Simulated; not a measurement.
# C₂H₂Cl₂: energies up the ladder, part 2 of 2

Aim: energies up the ladder, for C₂H₂Cl₂, with the cost of each level.

Gaussian bases. Earlier steps stand in the parts before.

## 13. Single point, CCSD(T)/def2-TZVPP

Contents of input.yaml:

```yaml
crystal:
  periodic: [false, false, false]
  atoms:
    - { symbol: Cl, position_ang: [1.65200466, 0.32015476, -0.00401459] }
    - { symbol: C, position_ang: [0.61902624, -1.03636818, -0.01394326] }
    - { symbol: C, position_ang: [-0.70418715, -0.98056709, -0.00737022] }
    - { symbol: Cl, position_ang: [-1.61914997, 0.45809761, 0.0122424] }
    - { symbol: H, position_ang: [1.12535056, -1.99163158, -0.02650043] }
    - { symbol: H, position_ang: [-1.28923435, -1.88980553, -0.0145139] }
basis:
  gaussian: { orbitals: def2-TZVPP }
correlation:
  method: ccsd_t
```

The run is started by

```bash
$ dft run input.yaml --threads 4 --pin off --max-ram 10240MiB --backend cpu --events-out ev --progress --plain --runs-dir out
```

The program printed (excerpt; [...] marks lines left out):

```text
Warning: RAYON_NUM_THREADS=4 ignored (pool sized by the plan → 4); use --threads N
[...]
Functional definition: HF
[...]
1047 factors; integrals over basis functions are off by at most 1.1e-3 eV
[...]
mean field -27100.38263993 eV, -995.9206927182 hartree, gradient 1.2e-6 eV, S^2 0.000000; 0 other end points of the search recorded, 0 dependent functions left out
12 core orbitals not correlated: weight in the atoms' cores, before any rotation towards them, 1.000 or more for the frozen orbitals, at most 0.000 for the correlated occupied ones
reference -27100.38263993 eV, -995.9206927182 hartree; 12, 12 occupied and 150, 150 virtual orbitals, 1047 factors
second order -19.01760587 eV of doubles, -0.00000000 eV of singles
cycle   1  -19.54849751 eV  change   -5.3e-1 eV  update   9.3e-2
[...]
cycle   9  -20.11802780 eV  change    6.9e-6 eV  update   1.7e-5
perturbative correction -0.95792445 eV, -0.0352030743 hartree
Total energy: -27121.45859217 eV, -996.6952196775 hartree
```

Wall time 25 s (4 threads of Intel Xeon at 2.50GHz (Skylake/Cascade Lake), shared host); peak memory 1.1 GiB.

## 14. Single point, CCSD(T)/def2-QZVPP

Changes to input.yaml since step 13:

```diff
@@ -10,3 +10,3 @@
 basis:
-  gaussian: { orbitals: def2-TZVPP }
+  gaussian: { orbitals: def2-QZVPP.json }
 correlation:
```

The run is started by

```bash
$ dft run input.yaml --threads 4 --pin off --max-ram 10240MiB --backend cpu --events-out ev --progress --plain --runs-dir out
```

The program printed (excerpt; [...] marks lines left out):

```text
Warning: RAYON_NUM_THREADS=4 ignored (pool sized by the plan → 4); use --threads N
[...]
[... 1 set-up line as earlier in the session ...]
[...]
1878 factors; integrals over basis functions are off by at most 1.1e-3 eV
[...]
mean field -27101.17019466 eV, -995.9496348206 hartree, gradient 1.8e-6 eV, S^2 0.000000; 0 other end points of the search recorded, 0 dependent functions left out
12 core orbitals not correlated: weight in the atoms' cores, before any rotation towards them, 1.000 or more for the frozen orbitals, at most 0.000 for the correlated occupied ones
reference -27101.17019466 eV, -995.9496348206 hartree; 12, 12 occupied and 290, 290 virtual orbitals, 1878 factors
second order -20.64476227 eV of doubles, -0.00000000 eV of singles
cycle   1  -20.97367292 eV  change   -3.3e-1 eV  update   9.4e-2
[...]
cycle   9  -21.56073267 eV  change   -2.0e-7 eV  update   1.8e-5
perturbative correction -1.09743704 eV, -0.0403300672 hartree
Total energy: -27123.82836436 eV, -996.7823071991 hartree
```

Run time: 2.8 min. Hardware: 4 threads of Intel Xeon at 2.50GHz (Skylake/Cascade Lake), shared host; peak memory 7.2 GiB.

## 15. Extrapolation to the basis-set limit

CCSD(T)/CBS estimate, frozen core: CCSD(T) correlation extrapolated, from def2-TZVPP and def2-QZVPP: mean field -27101.2787 eV, total -27125.1089 eV. The exponents are 7.88 (mean field) and 2.97 (correlation).

## 16. The cation of multiplicity 2 at the same geometry, PBE0-D4/def2-TZVPP

Changes to input.yaml since step 14:

```diff
@@ -9,5 +9,10 @@
     - { symbol: H, position_ang: [-1.28923435, -1.88980553, -0.0145139] }
+magnetization:
+  spin_polarized: true
+  initial_magnetization: 1
+total_charge: 1
 basis:
-  gaussian: { orbitals: def2-QZVPP.json }
-correlation:
-  method: ccsd_t
+  gaussian: { orbitals: def2-TZVPP }
+hamiltonian:
+  xc: pbe0
+  dispersion: d4
```

The run is started by

```bash
$ dft run input.yaml --threads 4 --pin off --max-ram 10240MiB --backend cpu --events-out ev --progress --plain --runs-dir out
```

The program printed (excerpt; [...] marks lines left out):

```text
Warning: RAYON_NUM_THREADS=4 ignored (pool sized by the plan → 4); use --threads N
[... 7 set-up lines as earlier in the session ...]
1128 factors; their error is unknown
mean field evaluation 1: about -27123.1186 eV, gradient 4.5e1 eV
mean field evaluation 2: about -27107.9796 eV, gradient 6.8e1 eV
mean field evaluation 4: about -27132.3199 eV, gradient 2.2e0 eV
mean field evaluation 8: about -27132.4055 eV, gradient 2.7e-1 eV
mean field evaluation 16: about -27132.4057 eV, gradient 6.4e-5 eV
mean field -27132.40573124 eV, -997.0975196178 hartree, gradient 4.7e-5 eV, S^2 0.754016; 0 other end points of the search recorded, 0 dependent functions left out
reference -27132.40575533 eV, -997.0975205033 hartree; 24, 23 occupied and 150, 151 virtual orbitals, 1128 factors
Total energy: -27132.50982607 eV, -997.1013450325 hartree
```

Run time: 6.3 s. Hardware: 4 threads of Intel Xeon at 2.50GHz (Skylake/Cascade Lake), shared host; peak memory 0.48 GiB.

## 17. The cation of multiplicity 2 at the same geometry, PBE-D4/def2-TZVPP

Changes to input.yaml since step 16:

```diff
@@ -16,3 +16,3 @@
 hamiltonian:
-  xc: pbe0
+  xc: pbe
   dispersion: d4
```

The run is started by

```bash
$ dft run input.yaml --threads 4 --pin off --max-ram 10240MiB --backend cpu --events-out ev --progress --plain --runs-dir out
```

The program printed (excerpt; [...] marks lines left out):

```text
Warning: RAYON_NUM_THREADS=4 ignored (pool sized by the plan → 4); use --threads N
[... 6 set-up lines as earlier in the session ...]
1066 factors; their error is unknown
mean field evaluation 1: about -27110.4287 eV, gradient 6.6e1 eV
mean field evaluation 2: about -27048.6108 eV, gradient 1.2e2 eV
mean field evaluation 4: about -27130.4075 eV, gradient 5.6e0 eV
mean field evaluation 8: about -27130.4950 eV, gradient 2.8e-1 eV
mean field evaluation 16: about -27130.4952 eV, gradient 1.7e-4 eV
mean field evaluation 32: about -27128.8085 eV, gradient 2.0e-5 eV
mean field -27130.49521441 eV, -997.0273094195 hartree, gradient 1.9e-5 eV, S^2 0.751384; 4 other end points of the search recorded, 0 dependent functions left out
reference -27130.49524641 eV, -997.0273105954 hartree; 24, 23 occupied and 150, 151 virtual orbitals, 1066 factors
Total energy: -27130.61945047 eV, -997.0318750104 hartree
```

Run time: 13 s. Hardware: 4 threads of Intel Xeon at 2.50GHz (Skylake/Cascade Lake), shared host; peak memory 0.39 GiB.

## 18. The cation of multiplicity 2 at the same geometry, r2SCAN-D4/def2-TZVPP

Changes to input.yaml since step 17:

```diff
@@ -16,3 +16,3 @@
 hamiltonian:
-  xc: pbe
+  xc: r2scan
   dispersion: d4
```

The run is started by

```bash
$ dft run input.yaml --threads 4 --pin off --max-ram 10240MiB --backend cpu --events-out ev --progress --plain --runs-dir out
```

The program printed (excerpt; [...] marks lines left out):

```text
Warning: RAYON_NUM_THREADS=4 ignored (pool sized by the plan → 4); use --threads N
[... 7 set-up lines as earlier in the session ...]
1066 factors; their error is unknown
mean field evaluation 1: about -27125.0258 eV, gradient 5.7e1 eV
mean field evaluation 2: about -27086.4131 eV, gradient 9.8e1 eV
mean field evaluation 4: about -27140.3329 eV, gradient 4.0e0 eV
mean field evaluation 8: about -27140.3652 eV, gradient 3.2e-1 eV
mean field evaluation 16: about -27140.3655 eV, gradient 2.5e-4 eV
mean field -27140.36547399 eV, -997.3900347687 hartree, gradient 1.9e-5 eV, S^2 0.753228; 1 other end points of the search recorded, 0 dependent functions left out
reference -27140.36548401 eV, -997.3900351369 hartree; 24, 23 occupied and 150, 151 virtual orbitals, 1066 factors
Total energy: -27140.39364890 eV, -997.3910701777 hartree
```

It took 10 s on 4 threads of Intel Xeon at 2.50GHz (Skylake/Cascade Lake), shared host; peak memory 0.29 GiB.

## 19. The cation of multiplicity 2 at the same geometry, B3LYP-D4/def2-TZVPP

Changes to input.yaml since step 18:

```diff
@@ -16,3 +16,3 @@
 hamiltonian:
-  xc: r2scan
+  xc: { name: B3LYP }
   dispersion: d4
```

The run is started by

```bash
$ dft run input.yaml --threads 4 --pin off --max-ram 10240MiB --backend cpu --events-out ev --progress --plain --runs-dir out
```

The program printed (excerpt; [...] marks lines left out):

```text
Warning: RAYON_NUM_THREADS=4 ignored (pool sized by the plan → 4); use --threads N
[... 7 set-up lines as earlier in the session ...]
1104 factors; their error is unknown
mean field evaluation 1: about -27132.4785 eV, gradient 5.0e1 eV
mean field evaluation 2: about -27110.5457 eV, gradient 7.9e1 eV
mean field evaluation 4: about -27143.9657 eV, gradient 3.2e0 eV
mean field evaluation 8: about -27144.0497 eV, gradient 2.8e-1 eV
mean field evaluation 16: about -27144.0499 eV, gradient 6.7e-5 eV
mean field -27144.04988964 eV, -997.5254345465 hartree, gradient 4.4e-5 eV, S^2 0.753163; 0 other end points of the search recorded, 0 dependent functions left out
reference -27144.05011898 eV, -997.5254429746 hartree; 24, 23 occupied and 150, 151 virtual orbitals, 1104 factors
Total energy: -27144.25386857 eV, -997.5329306338 hartree
```

Run time: 6 s. Hardware: 4 threads of Intel Xeon at 2.50GHz (Skylake/Cascade Lake), shared host; peak memory 0.48 GiB.

## 20. The cation of multiplicity 2 at the same geometry, wB97M-V/def2-TZVPP

Changes to input.yaml since step 19:

```diff
@@ -16,3 +16,2 @@
 hamiltonian:
-  xc: { name: B3LYP }
-  dispersion: d4
+  xc: { name: wB97M-V }
```

The run is started by

```bash
$ dft run input.yaml --threads 4 --pin off --max-ram 10240MiB --backend cpu --events-out ev --progress --plain --runs-dir out
```

The program printed (excerpt; [...] marks lines left out):

```text
Warning: RAYON_NUM_THREADS=4 ignored (pool sized by the plan → 4); use --threads N
[...]
[... 1 set-up line as earlier in the session ...]
[...]
  gx(w, u) = 1 - cx + cx01*u + cx10*w
  gss(w, u) = css00 + css04*u^4 + css10*w + css20*w^2 + css43*w^4*u^3
  gos(w, u) = cos00 + cos10*w + (cos20 + cos21*u)*w^2 + (cos60 + cos61*u)*w^6
[...]
      + integral(e_c_pw_mod_opposite_spin*gos(b97_w_opposite, b97_u_opposite)) + vv10(b, c)
1098 factors; their error is unknown
200 factors; integrals over basis functions are off by at most 3.2e-5 eV
[...]
mean field -27140.98916152 eV, -997.4129548628 hartree, gradient 2.9e-5 eV, S^2 0.755772; 0 other end points of the search recorded, 0 dependent functions left out
reference -27140.98919843 eV, -997.4129562192 hartree; 24, 23 occupied and 150, 151 virtual orbitals, 1098 factors
Total energy: -27140.98919843 eV, -997.4129562192 hartree
```

It took 13 s on 4 threads of Intel Xeon at 2.50GHz (Skylake/Cascade Lake), shared host; peak memory 0.66 GiB.

## 21. The cation of multiplicity 2 at the same geometry, B2PLYP/def2-TZVPP

Changes to input.yaml since step 20:

```diff
@@ -16,2 +16,2 @@
 hamiltonian:
-  xc: { name: wB97M-V }
+  xc: { name: B2PLYP }
```

The run is started by

```bash
$ dft run input.yaml --threads 4 --pin off --max-ram 10240MiB --backend cpu --events-out ev --progress --plain --runs-dir out
```

The program printed (excerpt; [...] marks lines left out):

```text
Warning: RAYON_NUM_THREADS=4 ignored (pool sized by the plan → 4); use --threads N
[...]
[... 1 set-up line as earlier in the session ...]
[...]
1047 factors; integrals over basis functions are off by at most 1.1e-3 eV
[...]
mean field -27128.15206675 eV, -996.9412003311 hartree, gradient 4.3e-6 eV, S^2 0.758258; 0 other end points of the search recorded, 0 dependent functions left out
12 core orbitals not correlated: weight in the atoms' cores, before any rotation towards them, 1.000 or more for the frozen orbitals, at most 0.000 for the correlated occupied ones
reference -27128.15221299 eV, -996.9412057055 hartree; 12, 11 occupied and 150, 151 virtual orbitals, 1047 factors
second order -22.35105008 eV of doubles, -0.00000000 eV of singles
Total energy: -27134.18699652 eV, -997.1629799094 hartree
```

It took 8.5 s on 4 threads of Intel Xeon at 2.50GHz (Skylake/Cascade Lake), shared host; peak memory 0.45 GiB.

## 22. The cation of multiplicity 2 at the same geometry, CCSD(T)/def2-TZVPP

Changes to input.yaml since step 21:

```diff
@@ -15,3 +15,5 @@
   gaussian: { orbitals: def2-TZVPP }
-hamiltonian:
-  xc: { name: B2PLYP }
+correlation:
+  method: ccsd_t
+scf:
+  omitted_lower_state_checks: [cluster_reference]
```

The run is started by

```bash
$ dft run input.yaml --threads 4 --pin off --max-ram 10240MiB --backend cpu --events-out ev --progress --plain --runs-dir out
```

The program printed (excerpt; [...] marks lines left out):

```text
Warning: RAYON_NUM_THREADS=4 ignored (pool sized by the plan → 4); use --threads N
[...]
[... 1 set-up line as earlier in the session ...]
[...]
1047 factors; integrals over basis functions are off by at most 1.1e-3 eV
[...]
mean field -27091.54411340 eV, -995.5958828592 hartree, gradient 1.5e-6 eV, S^2 0.763371; 0 other end points of the search recorded, 0 dependent functions left out
12 core orbitals not correlated: weight in the atoms' cores, before any rotation towards them, 1.000 or more for the frozen orbitals, at most 0.000 for the correlated occupied ones
reference -27091.54411340 eV, -995.5958828592 hartree; 12, 11 occupied and 150, 151 virtual orbitals, 1047 factors
second order -17.93656793 eV of doubles, -0.00000000 eV of singles
cycle   1  -18.57094323 eV  change   -6.3e-1 eV  update   1.2e-1
[...]
cycle  12  -19.23489956 eV  change   -1.8e-5 eV  update   6.0e-6
perturbative correction -0.95188040 eV, -0.0349809594 hartree
Total energy: -27111.73089336 eV, -996.3377333396 hartree
Checks for a lower state left out: cluster_reference
```

Wall time 79 s (4 threads of Intel Xeon at 2.50GHz (Skylake/Cascade Lake), shared host); peak memory 2.4 GiB.

## 23. The cation of multiplicity 2 at the same geometry, CCSD(T)/def2-QZVPP

Changes to input.yaml since step 22:

```diff
@@ -14,3 +14,3 @@
 basis:
-  gaussian: { orbitals: def2-TZVPP }
+  gaussian: { orbitals: def2-QZVPP.json }
 correlation:
```

The run is started by

```bash
$ dft run input.yaml --threads 4 --pin off --max-ram 10240MiB --backend cpu --events-out ev --progress --plain --runs-dir out
```

The program printed (excerpt; [...] marks lines left out):

```text
Warning: RAYON_NUM_THREADS=4 ignored (pool sized by the plan → 4); use --threads N
[...]
[... 1 set-up line as earlier in the session ...]
[...]
1878 factors; integrals over basis functions are off by at most 1.1e-3 eV
[...]
mean field -27092.33167768 eV, -995.6248253126 hartree, gradient 2.2e-6 eV, S^2 0.763893; 1 other end points of the search recorded, 0 dependent functions left out
12 core orbitals not correlated: weight in the atoms' cores, before any rotation towards them, 1.000 or more for the frozen orbitals, at most 0.000 for the correlated occupied ones
reference -27092.33167768 eV, -995.6248253126 hartree; 12, 11 occupied and 290, 291 virtual orbitals, 1878 factors
second order -19.45722263 eV of doubles, -0.00000000 eV of singles
cycle   1  -19.90358679 eV  change   -4.5e-1 eV  update   1.2e-1
[...]
cycle  12  -20.57051218 eV  change   -2.0e-5 eV  update   6.5e-6
perturbative correction -1.07506599 eV, -0.0395079465 hartree
Total energy: -27113.97725584 eV, -996.4202856384 hartree
Checks for a lower state left out: cluster_reference
```

It took 43 min on 4 threads of Intel Xeon at 2.50GHz (Skylake/Cascade Lake), shared host; peak memory 7.1 GiB.

## 24. Extrapolation to the basis-set limit

CCSD(T)/CBS estimate, frozen core: CCSD(T) correlation extrapolated, from def2-TZVPP and def2-QZVPP: mean field -27092.4402 eV, total -27115.1663 eV. The exponents are 7.88 (mean field) and 2.97 (correlation).

## 25. Geometries side by side

```tsv
level	Cl1–C2 (Å)	C2–C3 (Å)	C3–Cl4 (Å)	rotational constants (MHz)	dipole (D)	highest frequency (cm⁻¹)	CPU time
PBE0-D4/def2-TZVPP	1.7051	1.3244	1.7051	11846, 2515.6, 2075	1.80	3238	1.7 min
```

Constants are for the commonest isotopes at the equilibrium geometry; times are CPU times of the relaxations.

## 26. Vertical ionisation energy

```tsv
level	vertical ionisation energy (eV)	from CCSD(T)/CBS (eV)	CPU time of both
PBE-D4/def2-TZVPP	9.369	-0.573	41 s
r2SCAN-D4/def2-TZVPP	9.449	-0.494	46 s
B3LYP-D4/def2-TZVPP	9.556	-0.386	30 s
wB97M-V/def2-TZVPP	9.614	-0.328	73 s
B2PLYP/def2-TZVPP	9.573	-0.370	47 s
CCSD(T)/def2-TZVPP	9.728	-0.215	5 min
CCSD(T)/def2-QZVPP	9.851	-0.091	2.9 h
CCSD(T)/CBS	9.943	+0.000	-
```

## 27. Outcome

What follows sums up all 2 parts.

| quantity | value |
| --- | --- |
| Cl1–C2 at PBE0-D4/def2-TZVPP | 1.705 Å |
| C2–C3 at PBE0-D4/def2-TZVPP | 1.324 Å |
| C3–Cl4 at PBE0-D4/def2-TZVPP | 1.705 Å |
| frequencies at PBE0-D4/def2-TZVPP | 165 to 3238 cm⁻¹ |
| vertical ionisation energy, CCSD(T)/CBS | 9.943 eV |

A measured dipole moment of C2H2Cl2 is 1.9 D (NIST CCCBDB Release 22 (SRD 101), experimental dipoles); the calculated 1.80 D misses it by -5.5 %. That is PBE0-D4/def2-TZVPP. No mode is imaginary, so the geometry is a minimum. For the vertical ionisation energy, CCSD(T)/def2-QZVPP comes nearest to CCSD(T)/CBS (-0.09 eV) and PBE-D4/def2-TZVPP is farthest (-0.57 eV).
